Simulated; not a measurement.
**Data sheet: SrTe (DFT)**

SrTe:
```
SrTe
1.0
    0.00000     3.26299     3.26299
    3.26299     0.00000     3.26299
    3.26299     3.26299     0.00000
Sr Te
1 1
Direct
  0.00000   0.00000   0.00000
  0.50000   0.50000   0.50000
```

Space group Fm-3m (No. 225), rock salt; conventional cell a = 6.526 Å, b = 6.526 Å, c = 6.526 Å, α = 90.00°, β = 90.00°, γ = 90.00°.

Method: plane-wave PAW LDA. Geometry: relaxed at this level of theory. Other levels are named where they apply.

### Cell and energy

- Volume per atom = 34.74 Å³
- Density = 5.14 g/cm³
- Formation energy from the elements (no fitted shifts) = -1.78 eV/atom

### Electronic structure

- Band gap: 1.44 eV (indirect)
- Valence-band maximum: at Γ
- Conduction-band minimum: at X (3 equivalent valleys)
- Smallest direct gap on the standard path: 2.22 eV
- Electron effective mass: 0.23, 0.23, 1.3 mₑ (principal values)
- Hole effective mass, band 1 of 3 at the edge: 0.81 along [100], 0.81 along [110], 0.54 along [111] (mₑ)
- Hole effective mass, band 2 of 3 at the edge: 0.81 along [100], 0.46 along [110], 0.54 along [111] (mₑ)
- Hole effective mass, band 3 of 3 at the edge: 0.14 along [100], 0.16 along [110], 0.17 along [111] (mₑ)

### Mechanics

- Bulk modulus (Birch–Murnaghan fit) = 39.3 GPa
- Pressure derivative B′ = 4.3

Measured values beside these (the calculation is for a static lattice, so differences also hold thermal and zero-point effects unless the basis says static lattice):

```tsv
quantity	measured	LDA	basis and source
a (Å)	6.659	6.526	temperature not stated; as given in S. C. Rakesh Roshan, N. Yedukondalu, Rajmohan Muthaiah et al., ACS Applied Energy Materials (2021), arXiv:2110.13857
B₀ (GPa)	39.5	39.3	temperature not stated; as given in S. C. Rakesh Roshan, N. Yedukondalu, Rajmohan Muthaiah et al., ACS Applied Energy Materials (2021), arXiv:2110.13857
```

The LDA relaxation kept the symmetry of its start. The references are the lowest solids computed at this level, not always the standard phases. Scalar-relativistic: spin–orbit coupling is off unless named, which matters more the heavier the elements.

Potentials: the later of the program's two PAW sets.
